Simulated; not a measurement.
System: chalcopyrite AgAlSe2. Method: PBEsol (PAW).

Settings: plane-wave cutoff 520 eV, 8×8×8 k mesh, Fermi–Dirac smearing 0.01 eV, no spin polarisation, scalar-relativistic PAW data made under PBE.

Shape and atoms are relaxed at each volume.

The direct gap at Γ against volume; x = 100 ln(V/24.048 Å³). One gap is withheld.

```json
[
 {"V (Å³/atom)": "23.086", "x": "-4.08", "gap (eV)": "1.205"},
 {"V (Å³/atom)": "23.567", "x": "-2.02", "gap (eV)": "1.139"},
 {"V (Å³/atom)": "24.048", "x": "0.00", "gap (eV)": "1.075"},
 {"V (Å³/atom)": "24.529", "x": "1.98", "gap (eV)": "1.015"},
 {"V (Å³/atom)": "25.010", "x": "3.92", "gap (eV)": "?"}
]
```

**Question.** Fit a straight line to the rows shown, give the volume deformation potential and predict the withheld gap.

**Answer.** Means of the 4 rows: x̄ = -1.030, ȳ = 1.1085 eV. Σ(x − x̄)(y − ȳ) = -0.6405 and Σ(x − x̄)² = 20.404, so the slope is -0.0314 eV per unit of x, and dE_g/d ln V = -3.1 eV. At x = 3.92: 1.1085 + (-0.0314) × (3.92 − (-1.030)) = 0.953 eV. The run gives 0.959 eV, 0.006 eV above the line, as the curve bends the same way over all rows.

Measured, for comparison: band gap 2.55 eV (temperature not stated, no zero-point or thermal correction, direct or pseudo-direct at Γ; as tabulated in Ghosh et al. (2024), arXiv:2401.16805).

Spin–orbit coupling is not included.

Note: the bulk modulus comes from volumes at which shape and atoms were relaxed.

The program is a first-principles code.
